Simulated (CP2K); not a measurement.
# CH2N2 (SMILES N#CN) at PBE/DZVP-MOLOPT-SR-GTH (core potential)

What is the vertical singlet–triplet gap of CH2N2 at PBE/DZVP-MOLOPT-SR-GTH (core potential)? 

The results are computed with CP2K 2026.2.

2 further runs of the same task are left out: 2 set aside as unsound or not needed.

**Measured values to compare with.**

NIST CCCBDB quotes, for the gas: dipole moment 4.32 D.

The results are compared with them further down.

## 1. Starting point

CH2N2 has 5 atoms, charge 0, and is taken as a singlet. As SMILES, `N#CN`. Geometry: relaxed at PBE0-D4/def2-TZVP.

Bond lengths: N1–C2 1.154 Å, C2–N3 1.335 Å, N3–H4 1.009 Å, N3–H5 1.009 Å. Angles: N1–C2–N3 177.4°, C2–N3–H4 115.2°, C2–N3–H5 115.2°, H4–N3–H5 113.6°.

## 2. The energy at PBE/DZVP-MOLOPT-SR-GTH (core potential)

The input, calc.inp:

```
&GLOBAL
  PROJECT calc
  RUN_TYPE ENERGY
  PRINT_LEVEL MEDIUM
&END GLOBAL
&FORCE_EVAL
  METHOD QUICKSTEP
  &DFT
    BASIS_SET_FILE_NAME BASIS_MOLOPT
    POTENTIAL_FILE_NAME GTH_POTENTIALS
    &QS
      METHOD GPW
      EPS_DEFAULT 1.0E-10
    &END QS
    ! real-space grids
    &MGRID
      CUTOFF 400
      REL_CUTOFF 50
      NGRIDS 4
    &END MGRID
    ! no periodic images
    &POISSON
      PERIODIC NONE
      POISSON_SOLVER MULTIPOLE
    &END POISSON
    &SCF
      SCF_GUESS ATOMIC
      EPS_SCF 1.0E-06
      MAX_SCF 100
      ADDED_MOS 5
      &DIAGONALIZATION
        ALGORITHM STANDARD
      &END DIAGONALIZATION
      &MIXING
        METHOD DIRECT_P_MIXING
        ALPHA 0.4
      &END MIXING
    &END SCF
    &XC
      &XC_FUNCTIONAL PBE
      &END XC_FUNCTIONAL
    &END XC
    ! extra output
    &PRINT
      &MOMENTS
        PERIODIC F
        REFERENCE COM
        MAX_MOMENT 1
      &END MOMENTS
      &MO ON
        ENERGIES T
        OCCUPATION_NUMBERS T
        NDIGITS 6
        &EACH
          QS_SCF 0
        &END EACH
        ADD_LAST NUMERIC
      &END MO
      &HIRSHFELD OFF
      &END HIRSHFELD
    &END PRINT
  &END DFT
  ! structure
  &SUBSYS
    ! vacuum box
    &CELL
      ABC 8.3 9.5 9.3
      PERIODIC NONE
    &END CELL
    &COORD
      N      0.447810    -1.270520     1.345510
      C      0.216740    -0.523780     0.496350
      N     -0.007960     0.313840    -0.518670
      H     -0.900000     0.205110    -0.976640
      H      0.243420     1.275350    -0.346570
    &END COORD
    &TOPOLOGY
      &CENTER_COORDINATES
      &END CENTER_COORDINATES
    &END TOPOLOGY
    &KIND N
      BASIS_SET DZVP-MOLOPT-SR-GTH-q5
      POTENTIAL GTH-PBE-q5
    &END KIND
    &KIND C
      BASIS_SET DZVP-MOLOPT-SR-GTH-q4
      POTENTIAL GTH-PBE-q4
    &END KIND
    &KIND H
      BASIS_SET DZVP-MOLOPT-SR-GTH-q1
      POTENTIAL GTH-PBE-q1
    &END KIND
  &END SUBSYS
&END FORCE_EVAL
```

Started as:

```bash
$ OMP_NUM_THREADS=1 cp2k.psmp -i calc.inp > calc.out 2>&1
```

The program printed:

```text
CP2K| version string:                                       CP2K version 2026.2
 CP2K| Input file name                                                  calc.inp

 GLOBAL| Basis set file name                                        BASIS_MOLOPT
 GLOBAL| Potential file name                                      GTH_POTENTIALS
 GLOBAL| Coordinate file name                                      __STD_INPUT__
 GLOBAL| Method name                                                        CP2K
 GLOBAL| Project name                                                       calc
 GLOBAL| Run type                                                         ENERGY
 GLOBAL| FFT library                                                       FFTW3
 GLOBAL| Diagonalization library                                       ScaLAPACK
 GLOBAL| Global print level                                               MEDIUM
 GLOBAL| Total number of message passing processes                             1
 GLOBAL| Number of threads for this process                                    1
 GLOBAL| CPU model name                                                  UNKNOWN

 CELL| Volume [angstrom^3]:                                           733.305000
 CELL| Vector a [angstrom]:       8.300     0.000     0.000   |a| =     8.300000
 CELL| Vector b [angstrom]:       0.000     9.500     0.000   |b| =     9.500000
 CELL| Vector c [angstrom]:       0.000     0.000     9.300   |c| =     9.300000
 CELL| Angle (b,c), alpha [degree]:                                    90.000000
 CELL| Angle (a,c), beta  [degree]:                                    90.000000
 CELL| Angle (a,b), gamma [degree]:                                    90.000000
 CELL| Numerically orthorhombic:                                             YES
 CELL| Periodicity                                                          NONE

 GENERATE|  Preliminary Number of Bonds generated:                             0
 GENERATE|  Achieved consistency in connectivity generation.

 PW_GRID| Information for grid number                                          1
 PW_GRID| Cutoff [a.u.]                                                     35.3
 PW_GRID| spherical cutoff:                                                   NO
 PW_GRID|   Bounds   1              0      49                Points:          50
 PW_GRID|   Bounds   2              0      49                Points:          50
 PW_GRID|   Bounds   3              0      49                Points:          50
 PW_GRID| Volume element (a.u.^3)  0.3959E-01     Volume (a.u.^3)      4948.5875
 PW_GRID| Grid span                                                    HALFSPACE

 DFT| Spin restricted Kohn-Sham (RKS) calculation                            RKS
 DFT| Multiplicity                                                             1
 DFT| Number of spin states                                                    1
 DFT| Charge                                                                   0
 DFT| Self-interaction correction (SIC)                                       NO
 DFT| Cutoffs: density                                              1.000000E-10
 DFT|          gradient                                             1.000000E-10
 DFT|          tau                                                  1.000000E-10
 DFT|          cutoff_smoothing_range                               0.000000E+00
 DFT| XC density smoothing                                                  NONE
 DFT| XC derivatives                                                          PW

 FUNCTIONAL| PBE:

 QS| Method:                                                                 GPW
 QS| Density plane wave grid type                        NON-SPHERICAL FULLSPACE
 QS| Number of grid levels:                                                    4
 QS| Density cutoff [a.u.]:                                                200.0
 QS| Multi grid cutoff [a.u.]: 1) grid level                               200.0
 QS|                           2) grid level                                66.7
 QS|                           3) grid level                                22.2
 QS|                           4) grid level                                 7.4
 QS| Grid level progression factor:                                          3.0
 QS| Relative density cutoff [a.u.]:                                        25.0
 QS| Interaction thresholds: eps_pgf_orb:                                1.0E-05
 QS|                         eps_filter_matrix:                          0.0E+00
 QS|                         eps_core_charge:                            1.0E-12
 QS|                         eps_rho_gspace:                             1.0E-10
 QS|                         eps_rho_rspace:                             1.0E-10
 QS|                         eps_gvg_rspace:                             1.0E-05
 QS|                         eps_ppl:                                    1.0E-02
 QS|                         eps_ppnl:                                   1.0E-07

 ATOMIC KIND INFORMATION

  1. Atomic kind: N                                     Number of atoms:       2

     Orbital Basis Set                                     DZVP-MOLOPT-SR-GTH-q5

       Number of orbital shell sets:                                           1
       Number of orbital shells:                                               5
       Number of primitive Cartesian functions:                                5
[... 163 lines left out ...]
 Energy components [Hartree]           Total Energy ::           -9.545366418792
[... 1 line left out ...]
                                     Kinetic Energy ::            6.740378038236
[... 2 lines left out ...]
                                        Core Energy ::          -15.542519058333
[... 1 line left out ...]
                                     Coulomb Energy ::            8.160569329715
[... 1 line left out ...]
                       Local Pseudopotential Energy ::          -23.240219346165
[... 22 lines left out ...]
                  Iteration          Convergence                     Energy [au]
[... 7 lines left out ...]
                                        Band Energy ::           -1.058732595430
[... 1 line left out ...]
                                   Potential Energy ::           -8.765493340062
[... 2 lines left out ...]
                                          XC Energy ::           -1.450183342358
[... 1 line left out ...]
                       Total Pseudopotential Energy ::          -11.978048809389
[... 1 line left out ...]
                    Nonlocal Pseudopotential Energy ::            0.838689377962
[... 26 lines left out ...]
 Energy components [Hartree]           Total Energy ::           -0.375258667122
[... 1 line left out ...]
                                     Kinetic Energy ::            0.771356566341
[... 2 lines left out ...]
                                        Core Energy ::           -0.456090715790
[... 1 line left out ...]
                                     Coulomb Energy ::            0.395050676003
[... 1 line left out ...]
                       Local Pseudopotential Energy ::           -1.238482237174
[... 21 lines left out ...]
  Step     Update method      Time    Convergence         Total energy    Change
[... 3 lines left out ...]
  Decoupling Energy:                                               0.0005774464
[... 3 lines left out ...]
  Decoupling Energy:                                               0.0009080044
[... 3 lines left out ...]
  Decoupling Energy:                                               0.0009526813
[... 3 lines left out ...]
  Decoupling Energy:                                               0.0009069353
[... 3 lines left out ...]
  Decoupling Energy:                                               0.0009066751
[... 3 lines left out ...]
  Decoupling Energy:                                               0.0009054325
[... 3 lines left out ...]
  Decoupling Energy:                                               0.0009054084
[... 2 lines left out ...]
  *** SCF run converged in    14 steps ***

  Electronic density on regular grids:        -15.9999999999        0.0000000001
  Core density on regular grids:               15.9999999991       -0.0000000009
  Total charge density on r-space grids:       -0.0000000008
  Total charge density g-space grids:          -0.0000000008

  Overlap energy of the core charge distribution:               0.00000754335375
  Self energy of the core charge distribution:                -65.85719352399479
  Core Hamiltonian energy:                                     19.76443825224447
  Hartree energy:                                              26.82576075546731
  Exchange-correlation energy:                                 -7.46589239722785

  Total energy:                                               -26.73287937015712

 MO| EIGENVALUES AND OCCUPATION NUMBERS
 MO|
 MO|  Index      Eigenvalue [a.u.]        Eigenvalue [eV]             Occupation
 MO|      1              -0.895298             -24.362290               2.000000
 MO|      2              -0.807170             -21.964201               2.000000
 MO|      3              -0.556888             -15.153691               2.000000
[... 9 lines of this table left out ...]
 MO|     13               0.177912               4.841241               0.000000
 MO| Sum:                                                              16.000000
 MO| E(Fermi):           -0.242011 a.u.         -6.585460 eV
 MO| Band gap:            0.241251 a.u.          6.564785 eV

 !-----------------------------------------------------------------------------!
                     Mulliken Population Analysis

 #  Atom  Element  Kind  Atomic population                           Net charge
       1     N        1          5.493734                             -0.493734
       2     C        2          3.673654                              0.326346
       3     N        1          5.084606                             -0.084606
       4     H        3          0.873981                              0.126019
       5     H        3          0.874025                              0.125975
 # Total charge                             16.000000                 -0.000000

 !-----------------------------------------------------------------------------!

 ELECTRIC/MAGNETIC MOMENTS
  Reference Point [Bohr]              8.63382294      8.15359224      9.16730487
  Charges
    Electronic=    -16.00000000    Core=    16.00000000    Total=     0.00000000
  Dipoles are based on the traditional operator.
  Dipole moment [Debye]
    X= -0.1603536E+01 Y=  0.3326305E+01 Z= -0.2743259E+01  Total=      4.6001193

 ENERGY| Total FORCE_EVAL ( QS ) energy [hartree]            -26.732879370157121

 MEMORY| Estimated peak process memory [MiB]                                 647

 -------------------------------------------------------------------------------
 ----                             MULTIGRID INFO                            ----
 -------------------------------------------------------------------------------
 count for grid        1:           9713          cutoff [a.u.]          200.00
 count for grid        2:           4475          cutoff [a.u.]           66.67
 count for grid        3:           2567          cutoff [a.u.]           22.22
 count for grid        4:            755          cutoff [a.u.]            7.41
 total gridlevel count  :          17510

 -------------------------------------------------------------------------------
 -                                                                             -
 -                                T I M I N G                                  -
 -                                                                             -
 -------------------------------------------------------------------------------
 SUBROUTINE                       CALLS  ASD         SELF TIME        TOTAL TIME
                                MAXIMUM       AVERAGE  MAXIMUM  AVERAGE  MAXIMUM
 CP2K                                 1  1.0    0.043    0.043   13.626   13.626
 qs_energies                          1  2.0    0.000    0.000   13.253   13.253
 scf_env_do_scf                       1  3.0    0.000    0.000   12.985   12.985
 scf_env_do_scf_inner_loop           14  4.0    0.001    0.001   12.985   12.985
 qs_ks_update_qs_env                 14  5.0    0.000    0.000   11.339   11.339
 rebuild_ks_matrix                   14  6.0    0.000    0.000   11.338   11.338
 qs_ks_build_kohn_sham_matrix        14  7.0    0.002    0.002   11.338   11.338
 qs_vxc_create                       14  8.0    0.000    0.000    9.171    9.171
 xc_vxc_pw_create                    14  9.0    0.097    0.097    9.171    9.171
 fft_wrap_pw1pw2                    244 10.3    0.004    0.004    6.669    6.669
 fft_wrap_pw1pw2_200                157 11.8    0.052    0.052    6.395    6.395
 xc_rho_set_and_dset_create          14 10.0    0.067    0.067    6.180    6.180
 xc_functional_eval                  14 11.0    0.000    0.000    4.628    4.628
 pbe_lda_eval                        14 12.0    4.628    4.628    4.628    4.628
 xc_pw_derive                        84 11.0    0.001    0.001    3.817    3.817
 -------------------------------------------------------------------------------

 -------------------------------------------------------------------------------
```

Wall time 14 s (1 thread of Arm Neoverse V1, shared host); peak memory 0.63 GiB.

(Continued in part 2 of 2.)
